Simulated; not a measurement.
In plane-wave PAW r²SCAN, SnS in the orthorhombic phase (Pnma; Sn on 4c, S on 4c) relaxes to a = 11.345 Å, b = 3.956 Å, c = 4.554 Å. Sn has 3 nearest neighbours from 2.64 Å (trigonal pyramidal); S has 3 nearest neighbours from 2.64 Å (trigonal pyramidal). Against the elements it lies at -0.49 eV/atom, with no fitted shifts.

It is gapped at this level: 1.17 eV (indirect).

Measured, for comparison: gap (eV) 1.08 [compiled measured gap; temperature not stated; as given in Manish Kothakonda, Aaron D. Kaplan, Eric B. Isaacs et al., ACS Materials Au (2022), arXiv:2208.02841] against 1.17 (no spin–orbit coupling). The calculation is for a static lattice.

The r²SCAN relaxation kept the symmetry of its start. A crystal of weakly bound layers computed without a dispersion correction: the cell and the soft elastic constants depend strongly on that. The references are the lowest solids computed at this level, not always the standard phases. Spin–orbit coupling is left out wherever it is not named.

Potentials: the earlier of the program's two PAW sets. The files were generated under PBE; for other functionals the program regenerates the frozen cores, and for LDA and PBEsol the local potential too.
